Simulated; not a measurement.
ZrS3 (P2₁/m, No. 11; structure not from a measured cell), band gap

Reference value: 1.91 eV (measured, temperature not stated, the source names no phase, no zero-point or thermal correction, measured, cited, sources range from 1.91 to 2.00; as tabulated in Island et al. (2017), arXiv:1702.01865).

```csv
level (code),value (eV)
LDA,(withheld)
PBEsol+SOC,0.92 (indirect)
r²SCAN+SOC,1.37 (indirect)
```

Q: What belongs in the gaps?

A: 
- LDA, value (eV): 0.88

Differences against the reference: LDA -1.03 eV, PBEsol+SOC -0.99 eV, r²SCAN+SOC -0.54 eV.

Closest of these to the reference: r²SCAN+SOC (-0.54 eV). Farthest off: LDA (-1.03 eV), PBEsol+SOC (-0.99 eV). No level tried lands within 0.5 eV.

Semilocal Kohn–Sham gaps run low as a rule, and all computed values are for a static lattice, while measured ones hold electron–phonon shifts unless said otherwise. Levels without +SOC have no spin–orbit coupling; where heavier elements are present it shifts gaps, mostly down, and can invert bands.  Values are at the PBEsol cell. Cutoffs differ between the levels. The program's density-functional and Hartree–Fock values are scalar-relativistic unless marked +SOC, with PAW data made under PBE.

Differences are worked out from the printed values.
